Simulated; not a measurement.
**Si2 (quintet): inputs that go wrong**

3 inputs are run for Si2 (quintet) as typed; the log has to tell whether the result can be used and what must change.

Computed with an electronic-structure code, Gaussian basis. Level: the settings change from run to run.

11 further runs of the same task are left out: 4 that didn't finish, 7 set aside as unsound or not needed.

### Step 1. The system

The geometry is a PBE0/def2-TZVP stationary point (not a proven minimum) of the parent state, kept for this charge and spin.

2 atoms, charge 0, spin multiplicity 5.

Atoms are counted from 1 here; the program's logs count them from 0.

Bond lengths: Si1–Si2 2.255 Å.

Coordinates:

```xyz
2

Si    0.0000    0.0000    0.0000
Si    0.0000    0.0000    2.2547
```

### Step 2. Try 1

Input file in.yaml:

```yaml
crystal:
  periodic: [false, false, false]
  atoms:
    - {symbol: Si, position_ang: [0.000000, 0.000000, 0.000000]}
    - {symbol: Si, position_ang: [0.000000, 0.000000, 2.254714]}
basis:
  gaussian: {orbitals: def2-mTZVP, fitting: {mean_field: def2-universal-jkfit}}
correlation: {method: sc_nevpt2, electrons: valence, active_space: {window: {electrons: 6, orbitals: 6}}}
magnetization: {spin_polarized: true, initial_magnetization: 4}
```

Run with:

```bash
dft run in.yaml --threads 1 --pin off --events-out ev --progress --plain --max-ram 2393MiB
```

Output:

```text
Error: invalid value for `correlation.active_space`: it starts from restricted Hartree–Fock orbitals; set hamiltonian.xc: hf without magnetization.spin_polarized
```

It took 0.03 s on 1 thread of Arm Neoverse V1, shared host.

What is wrong: The run was refused. An active space is asked on unrestricted orbitals. Cure: drop spin_polarized: true.

### Step 3. Try 2

Input file in.yaml:

```yaml
crystal:
  periodic: [false, false, false]
  atoms:
    - {symbol: Si, position_ang: [0.000000, 0.000000, 0.000000]}
    - {symbol: Si, position_ang: [0.000000, 0.000000, 2.254714]}
basis:
  gaussian: {orbitals: aug-cc-pVDZ}
magnetization: {spin_polarized: false, initial_magnetization: 4}
correlation: {active_space: {ras: {orbitals: [2, 4, 38], electrons: 9, max_holes: 2, max_particles: 2}, fixed_orbitals: true}}
accuracy: high
```

The command is unchanged.

Output:

```text
Functional definition: HF
  name "HF"
  cite "Fock, Z. Phys. 61, 126 (1930) doi:10.1007/BF01340294"
  parent pbe
  exchange = exact_x
  correlation = 0
950 factors; integrals over basis functions are off by at most 3.1e-9 eV
mean field evaluation 1: about -15719.9199 eV, gradient 4.9e0 eV
mean field evaluation 2: about -15720.0769 eV, gradient 5.2e0 eV
mean field evaluation 4: about -15720.6275 eV, gradient 7.3e-1 eV
mean field evaluation 8: about -15720.6420 eV, gradient 1.3e-1 eV
mean field evaluation 16: about -15720.6423 eV, gradient 5.8e-7 eV
mean field evaluation 32: about -15720.6423 eV, gradient 4.0e-8 eV
mean field -15720.64231253 eV, -577.7229491514 hartree, gradient 4.0e-8 eV, S^2 6.000000; 4 other end points of the search recorded, 0 dependent functions left out
reference -15720.64231253 eV, -577.7229491514 hartree; 16, 12 occupied and 38, 42 virtual orbitals, 950 factors
Error: 9 electrons in 44 orbitals form no window around the highest filled level of the reference
```

It took 1.4 s on 1 thread of Arm Neoverse V1, shared host.

Diagnosis: The run stopped with an error. The electron count of the restricted space is wrong. Fix: count the correlated electrons again.

### Step 4. Try 3

Input file in.yaml:

```yaml
crystal:
  periodic: [false, false, false]
  atoms:
    - {symbol: Si, position_ang: [0.000000, 0.000000, 0.000000]}
    - {symbol: Si, position_ang: [0.000000, 0.000000, 2.254714]}
basis:
  gaussian: {orbitals: cc-pCVTZ}
magnetization: {spin_polarized: false, initial_magnetization: 4}
correlation: {method: sc_nevpt2, electrons: valence, active_space: {window: {electrons: 2, orbitals: 200}}}
```

Launched as before.

Output:

```text
Functional definition: HF
  name "HF"
  cite "Fock, Z. Phys. 61, 126 (1930) doi:10.1007/BF01340294"
  parent pbe
  exchange = exact_x
  correlation = 0
725 factors; integrals over basis functions are off by at most 9.8e-4 eV
mean field evaluation 1: about -15720.4360 eV, gradient 5.2e0 eV
mean field evaluation 2: about -15720.6022 eV, gradient 5.6e0 eV
mean field evaluation 4: about -15721.0409 eV, gradient 1.1e0 eV
mean field evaluation 8: about -15721.0565 eV, gradient 2.6e-1 eV
mean field evaluation 16: about -15721.0576 eV, gradient 3.3e-6 eV
mean field evaluation 32: about -15721.0011 eV, gradient 7.2e-1 eV
mean field -15721.05761234 eV, -577.7382111377 hartree, gradient 3.3e-6 eV, S^2 6.000000; 4 other end points of the search recorded, 0 dependent functions left out
reference -15721.05761234 eV, -577.7382111377 hartree; 16, 12 occupied and 102, 106 virtual orbitals, 725 factors
Error: 2 electrons in 200 orbitals form no window around the highest filled level of the reference
```

Wall time 3.4 s (1 thread of Arm Neoverse V1, shared host).

**Diagnosis.** The run stopped with an error. The active window can't be built from these electrons and orbitals. Fix: choose counts that fit the spin, the electrons and the basis.

### Step 5. How the runs ended

```tsv
try	level	ended	cause	time
1	NEVPT2(6,6)/def2-mTZVP	refused	an active space is asked on unrestricted orbitals	0.03 s
2	CISD/aug-cc-pVDZ	stopped by an error	the electron count of the restricted space is wrong	1.4 s
3	NEVPT2(2,200)/cc-pCVTZ	stopped by an error	the active window can't be built from these electrons and orbitals	3.4 s
```

1 refused, 2 stopped by an error.
